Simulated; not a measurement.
# SiC+ (doublet): wave-function methods side by side at distance Si1–C2 = 1.433 Å, cc-pVDZ, part 2 of 2

Gaussian basis; cc-pVDZ, core rule «outside noble gas», up to 6 orbitals frozen. Earlier steps stand in the parts before.

### Step 8. CCSDT(Q) on UHF

Contents of in.yaml:

```yaml
crystal:
  periodic: [false, false, false]
  atoms:
    - {symbol: Si, position_ang: [0.000000, 0.000000, 0.000000]}
    - {symbol: C, position_ang: [0.000000, 0.000000, 1.433000]}
basis:
  gaussian: {orbitals: cc-pVDZ}
total_charge: 1
magnetization: {spin_polarized: true, initial_magnetization: 1}
correlation: {method: ccsdt_q, electrons: outside_noble_gas}
```

Command:

```console
dft run in.yaml --threads 1 --pin off --events-out ev --progress --plain --max-ram 2393MiB
```

Log, shortened:

```text
Functional definition: HF
  name "HF"
  cite "Fock, Z. Phys. 61, 126 (1930) doi:10.1007/BF01340294"
  parent pbe
[...]
583 factors; integrals over basis functions are off by at most 1.5e-7 eV
[...]
mean field -8876.24398187 eV, -326.1959497994 hartree, gradient 2.6e-6 eV, S^2 1.919655; 23 other end points of the search recorded, 0 dependent functions left out
determinant -8876.24398187 eV, -326.1959497994 hartree, with singles and doubles -8880.16930814 eV, -326.3402028792 hartree
determinant -8876.03058749 eV, -326.1881077006 hartree, with singles and doubles -8880.24039191 eV, -326.3428151595 hartree
determinant -8875.85262057 eV, -326.1815675369 hartree, with singles and doubles -8879.86805828 eV, -326.3291321510 hartree
determinant -8875.83424316 eV, -326.1808921797 hartree, with singles and doubles -8879.86977323 eV, -326.3291951744 hartree
[...]
determinant -8875.64454336 eV, -326.1739208404 hartree, with singles and doubles -8880.10859427 eV, -326.3379716855 hartree
determinant -8875.87079645 eV, -326.1822354883 hartree, with singles and doubles -8880.22783621 eV, -326.3423537461 hartree
determinant -8874.77162642 eV, -326.1418417346 hartree, with singles and doubles -8880.25089132 eV, -326.3432010057 hartree
6 core orbitals not correlated: weight in the atoms' cores, before any rotation towards them, 1.000 or more for the frozen orbitals, at most 0.000 for the correlated occupied ones
reference -8876.24398187 eV, -326.1959497994 hartree; 4, 3 occupied and 22, 23 virtual orbitals, 583 factors
second order -2.87747532 eV of doubles, -0.00000000 eV of singles
cycle   1  -3.30112564 eV  change   -4.2e-1 eV  update   9.1e-2
[...]
cycle  34  -4.44750037 eV  change   -1.2e-7 eV  update   7.0e-8
perturbative correction -0.05986468 eV, -0.0021999865 hartree
Total energy: -8880.75134692 eV, -326.3615924099 hartree
```

It took 10 s on 1 thread of AMD EPYC 7R43, shared host.

From the report: ⟨S²⟩ of the determinant 1.920 (pure doublet: 0.75); correlation -4.5074 eV; T1 0.142; largest double amplitude 0.36. The determinant is far from a pure spin state, so its energy mixes those of several spin states (harmless only where they are near-degenerate, as at dissociation).

### Step 9. CASSCF and MRCISD+Q, 3 electrons in 3 orbitals

Contents of in.yaml:

```yaml
crystal:
  periodic: [false, false, false]
  atoms:
    - {symbol: Si, position_ang: [0.000000, 0.000000, 0.000000]}
    - {symbol: C, position_ang: [0.000000, 0.000000, 1.433000]}
basis:
  gaussian: {orbitals: cc-pVDZ}
total_charge: 1
magnetization: {spin_polarized: false, initial_magnetization: 1}
correlation: {method: fic_mrcisd_q, electrons: outside_noble_gas, active_space: {window: {electrons: 3, orbitals: 3}}}
```

Launched as before.

Log, shortened:

```text
Functional definition: HF
  name "HF"
  cite "Fock, Z. Phys. 61, 126 (1930) doi:10.1007/BF01340294"
  parent pbe
[...]
318 factors; integrals over basis functions are off by at most 1.2e-3 eV
[...]
mean field -8874.71913941 eV, -326.1399128725 hartree, gradient 1.9e-6 eV, S^2 0.750000; 13 other end points of the search recorded, 0 dependent functions left out
reference -8874.71913941 eV, -326.1399128725 hartree; 10, 9 occupied and 22, 23 virtual orbitals, 318 factors
state -8876.15863467 eV, -326.1928133478 hartree
contracted CI cycle   1: correlation 0.00000000 eV, 0.0000000000 hartree, residual 1.48e1 eV
contracted CI cycle   2: correlation -3.84157124 eV, -0.1411751392 hartree, residual 2.81e0 eV
contracted CI cycle   3: correlation -4.03139105 eV, -0.1481508884 hartree, residual 1.00e0 eV
contracted CI cycle   4: correlation -4.05692195 eV, -0.1490891318 hartree, residual 3.67e-1 eV
contracted CI cycle   5: correlation -4.06011711 eV, -0.1492065519 hartree, residual 1.26e-1 eV
contracted CI cycle   6: correlation -4.06056280 eV, -0.1492229305 hartree, residual 6.12e-2 eV
contracted CI cycle   7: correlation -4.06071965 eV, -0.1492286947 hartree, residual 4.28e-2 eV
contracted CI cycle   8: correlation -4.06078623 eV, -0.1492311413 hartree, residual 2.13e-2 eV
contracted CI cycle   9: correlation -4.06079830 eV, -0.1492315851 hartree, residual 7.74e-3 eV
contracted CI cycle  10: correlation -4.06079976 eV, -0.1492316387 hartree, residual 2.97e-3 eV
contracted CI cycle  11: correlation -4.06079997 eV, -0.1492316464 hartree, residual 1.09e-3 eV
contracted CI cycle  12: correlation -4.06080000 eV, -0.1492316474 hartree, residual 3.38e-4 eV
state -8876.15863467 eV, -326.1928133478 hartree; corrected -8880.66084080 eV, -326.3582663711 hartree
Total energy: -8880.66084080 eV, -326.3582663711 hartree
```

Wall time 2.4 s (1 thread of AMD EPYC 7R43, shared host).

From the report: 5 determinants; active occupations 1.67, 1.00, 0.33.

### Step 10. CASSCF and NEVPT2, 3 electrons in 3 orbitals

in.yaml: that of step 9 with these lines changed.

```diff
@@ -9,2 +9,2 @@
 magnetization: {spin_polarized: false, initial_magnetization: 1}
-correlation: {method: fic_mrcisd_q, electrons: outside_noble_gas, active_space: {window: {electrons: 3, orbitals: 3}}}
+correlation: {method: sc_nevpt2, electrons: outside_noble_gas, active_space: {window: {electrons: 3, orbitals: 3}}}
```

The command is unchanged.

Log, shortened:

```text
Functional definition: HF
  name "HF"
  cite "Fock, Z. Phys. 61, 126 (1930) doi:10.1007/BF01340294"
  parent pbe
[...]
318 factors; integrals over basis functions are off by at most 1.2e-3 eV
[...]
mean field -8874.71913941 eV, -326.1399128725 hartree, gradient 1.9e-6 eV, S^2 0.750000; 13 other end points of the search recorded, 0 dependent functions left out
reference -8874.71913941 eV, -326.1399128725 hartree; 10, 9 occupied and 22, 23 virtual orbitals, 318 factors
state -8876.15863467 eV, -326.1928133478 hartree
state -8876.15863467 eV, -326.1928133478 hartree; corrected -8879.75042781 eV, -326.3248093111 hartree
Total energy: -8879.75042781 eV, -326.3248093111 hartree
```

It took 1 s on 1 thread of AMD EPYC 7R43, shared host.

From the report: 5 determinants; active occupations 1.67, 1.00, 0.33.

### Step 11. CASSCF and MRCISD+Q, 7 electrons in 8 orbitals

Contents of in.yaml:

```yaml
crystal:
  periodic: [false, false, false]
  atoms:
    - {symbol: Si, position_ang: [0.000000, 0.000000, 0.000000]}
    - {symbol: C, position_ang: [0.000000, 0.000000, 1.433000]}
basis:
  gaussian: {orbitals: cc-pVDZ}
total_charge: 1
magnetization: {spin_polarized: false, initial_magnetization: 1}
correlation: {method: fic_mrcisd_q, electrons: outside_noble_gas, active_space: {window: {electrons: 7, orbitals: 8}, shells: [{species: C, l: s, shell: 2}, {species: C, l: p, shell: 2}, {species: Si, l: s, shell: 3}, {species: Si, l: p, shell: 3}]}}
```

The command is unchanged.

Log, shortened:

```text
Functional definition: HF
  name "HF"
  cite "Fock, Z. Phys. 61, 126 (1930) doi:10.1007/BF01340294"
  parent pbe
[...]
583 factors; integrals over basis functions are off by at most 1.5e-7 eV
[...]
mean field -8874.71922448 eV, -326.1399159989 hartree, gradient 1.9e-6 eV, S^2 0.750000; 13 other end points of the search recorded, 0 dependent functions left out
reference -8874.71922448 eV, -326.1399159989 hartree; 10, 9 occupied and 22, 23 virtual orbitals, 583 factors
state -8878.47733829 eV, -326.2780241341 hartree
contracted CI cycle   1: correlation 0.00000000 eV, 0.0000000000 hartree, residual 1.14e1 eV
contracted CI cycle   2: correlation -2.10176213 eV, -0.0772383335 hartree, residual 2.18e0 eV
contracted CI cycle   3: correlation -2.16993036 eV, -0.0797434699 hartree, residual 4.45e-1 eV
contracted CI cycle   4: correlation -2.17282157 eV, -0.0798497200 hartree, residual 1.16e-1 eV
contracted CI cycle   5: correlation -2.17300184 eV, -0.0798563446 hartree, residual 3.21e-2 eV
contracted CI cycle   6: correlation -2.17301581 eV, -0.0798568581 hartree, residual 7.59e-3 eV
contracted CI cycle   7: correlation -2.17301660 eV, -0.0798568872 hartree, residual 1.68e-3 eV
contracted CI cycle   8: correlation -2.17301664 eV, -0.0798568887 hartree, residual 3.93e-4 eV
state -8878.47733829 eV, -326.2780241341 hartree; corrected -8880.74190616 eV, -326.3612454685 hartree
Total energy: -8880.74190616 eV, -326.3612454685 hartree
Checks for a lower state left out: starts, orbital_swaps
```

Wall time 3.7 s (1 thread of AMD EPYC 7R43, shared host).

From the report: 980 determinants; active occupations 1.98, 1.91, 1.71, 0.98, 0.28, 0.09, 0.03, 0.01.

### Step 12. CASSCF and NEVPT2, 7 electrons in 8 orbitals

Contents of in.yaml:

```yaml
crystal:
  periodic: [false, false, false]
  atoms:
    - {symbol: Si, position_ang: [0.000000, 0.000000, 0.000000]}
    - {symbol: C, position_ang: [0.000000, 0.000000, 1.433000]}
basis:
  gaussian: {orbitals: cc-pVDZ}
total_charge: 1
magnetization: {spin_polarized: false, initial_magnetization: 1}
correlation: {method: sc_nevpt2, electrons: outside_noble_gas, active_space: {window: {electrons: 7, orbitals: 8}, shells: [{species: C, l: s, shell: 2}, {species: C, l: p, shell: 2}, {species: Si, l: s, shell: 3}, {species: Si, l: p, shell: 3}]}}
```

Launched as before.

Log, shortened:

```text
Functional definition: HF
  name "HF"
  cite "Fock, Z. Phys. 61, 126 (1930) doi:10.1007/BF01340294"
  parent pbe
[...]
583 factors; integrals over basis functions are off by at most 1.5e-7 eV
[...]
mean field -8874.71922448 eV, -326.1399159989 hartree, gradient 1.9e-6 eV, S^2 0.750000; 13 other end points of the search recorded, 0 dependent functions left out
reference -8874.71922448 eV, -326.1399159989 hartree; 10, 9 occupied and 22, 23 virtual orbitals, 583 factors
state -8878.47733829 eV, -326.2780241341 hartree
state -8878.47733829 eV, -326.2780241341 hartree; corrected -8880.23886979 eV, -326.3427592225 hartree
Total energy: -8880.23886979 eV, -326.3427592225 hartree
Checks for a lower state left out: starts, orbital_swaps
```

Wall time 2.6 s (1 thread of AMD EPYC 7R43, shared host).

From the report: 980 determinants; active occupations 1.98, 1.91, 1.71, 0.98, 0.28, 0.09, 0.03, 0.01.

### Step 13. Full CI

Contents of in.yaml:

```yaml
crystal:
  periodic: [false, false, false]
  atoms:
    - {symbol: Si, position_ang: [0.000000, 0.000000, 0.000000]}
    - {symbol: C, position_ang: [0.000000, 0.000000, 1.433000]}
basis:
  gaussian: {orbitals: cc-pVDZ}
total_charge: 1
magnetization: {spin_polarized: false, initial_magnetization: 1}
correlation: {method: fci, electrons: outside_noble_gas}
```

Same command.

Log, shortened:

```text
Functional definition: HF
  name "HF"
  cite "Fock, Z. Phys. 61, 126 (1930) doi:10.1007/BF01340294"
  parent pbe
[...]
583 factors; integrals over basis functions are off by at most 1.5e-7 eV
[...]
mean field -8874.71922448 eV, -326.1399159989 hartree, gradient 1.9e-6 eV, S^2 0.750000; 13 other end points of the search recorded, 0 dependent functions left out
[...]
determinant -8874.71922448 eV, -326.1399159989 hartree, with singles and doubles -8880.26981322 eV, -326.3438963726 hartree
determinant -8874.26038085 eV, -326.1230538064 hartree, with singles and doubles -8878.78020095 eV, -326.2891541316 hartree
determinant -8872.85818213 eV, -326.0715239539 hartree, with singles and doubles -8877.91849204 eV, -326.2574869133 hartree
unrestricted determinant -8876.24398187 eV, -326.1959497994 hartree, S^2 1.9197
6 core orbitals not correlated: weight in the atoms' cores, before any rotation towards them, 1.000 or more for the frozen orbitals, at most 0.000 for the correlated occupied ones
reference -8874.71922448 eV, -326.1399159989 hartree; 4, 3 occupied and 22, 23 virtual orbitals, 583 factors
state -8880.75345195 eV, -326.3616697683 hartree
Total energy: -8880.75345195 eV, -326.3616697683 hartree
```

It took 3.1 min on 1 thread of AMD EPYC 7R43, shared host; peak memory 0.96 GiB.

From the report: 9,717,824 determinants, symmetry B2.

### Step 14. How many determinants matter

Natural occupations of the FCI state about the gap (report; correlated orbitals 1 to 10): 1.960, 1.880, 1.714, 0.973, 0.260, 0.096, 0.042, 0.018, 0.008, 0.008. The count of effectively unpaired electrons, Σ n²(2 − n)², is 1.54; a single determinant of this spin has 1.

### Step 15. Misses and costs

The yardstick is full CI for this spin, exact in this basis with these frozen cores. Rows without a time come out of other runs: HF, MP2 and CCSD of CCSD(T), CCSDT of CCSDT(Q), CASSCF and MRCISD of the multireference runs.

Differences are taken before rounding.

```csv
method,energy from the lowest RHF (kJ/mol),from FCI (kJ/mol),time
RHF,0.0,+582.2,
UHF,-147.1,+435.1,
RMP2,-430.0,+152.2,
UMP2,-424.8,+157.5,
CISD,-491.8,+90.4,1.1 s
RCCSD,-536.0,+46.2,
UCCSD,-535.4,+46.8,
RCCSD(T),-576.0,+6.2,2.6 s
UCCSD(T),-560.0,+22.2,5.5 s
BCCD(T),-569.8,+12.4,2.7 s
RCCSDT,-578.2,+4.1,
UCCSDT,-576.2,+6.0,
RCCSDT(Q),-582.0,+0.2,7.5 s
UCCSDT(Q),-582.0,+0.2,10 s
CASSCF pair,-138.9,+443.3,
NEVPT2 pair,-485.4,+96.8,1 s
MRCISD pair,-530.7,+51.5,
MRCISD+Q pair,-573.3,+8.9,2.4 s
CASSCF valence,-362.6,+219.6,
NEVPT2 valence,-532.6,+49.6,2.6 s
MRCISD valence,-572.3,+9.9,
MRCISD+Q valence,-581.1,+1.1,3.7 s
FCI,-582.2,0,3.1 min
```

Among the levels timed on like hardware and quicker than the yardstick, those that no quicker one beats, quickest first: NEVPT2 pair (1 s, +96.8 kJ/mol); CISD (1.1 s, +90.4 kJ/mol); MRCISD+Q pair (2.4 s, +8.9 kJ/mol); RCCSD(T) (2.6 s, +6.2 kJ/mol); MRCISD+Q valence (3.7 s, +1.1 kJ/mol); RCCSDT(Q) (7.5 s, +0.2 kJ/mol).


### Step 16. Results

This closing draws on all 2 parts.

| quantity | value |
| --- | --- |
| FCI below the RHF energy | -6.0343 eV |
| RMP2 from FCI | +152.2 kJ/mol |
| UMP2 from FCI | +157.5 kJ/mol |
| RCCSD from FCI | +46.2 kJ/mol |
| RCCSD(T) from FCI | +6.2 kJ/mol |
| UCCSD(T) from FCI | +22.2 kJ/mol |
| RCCSDT(Q) from FCI | +0.2 kJ/mol |
| UCCSDT(Q) from FCI | +0.2 kJ/mol |
| NEVPT2 pair from FCI | +96.8 kJ/mol |
| MRCISD+Q pair from FCI | +8.9 kJ/mol |
| NEVPT2 valence from FCI | +49.6 kJ/mol |
| levels within 1 kcal/mol (43 meV) | RCCSDT, RCCSDT(Q), UCCSDT(Q), MRCISD+Q valence |
| T1 diagnostic | 0.089 |
| effectively unpaired electrons | 1.54 |

What this shows: RCCSD(T) lands +6.2 kJ/mol from the yardstick (1.1 % of the correlation energy). CCSD(T) misses by +6.2 kJ/mol on the restricted determinant and by +22.2 kJ/mol on the unrestricted one; the two need not hold the same state or core. The occupations show some static correlation. Of the multireference levels listed MRCISD+Q valence comes nearest in total energy (+1.1 kJ/mol), which doesn't show that its space is the better one. These misses are within one basis, not against nature; the frozen cores of restricted and unrestricted runs differ, which can shift their rows.

RCCSDT(Q) reaches 0.2 kJ/mol from the reference in 7.5 s, where FCI took 3.1 min; the quickest level in the cost chart, NEVPT2 pair, takes 1 s and misses by 96.8 kJ/mol.
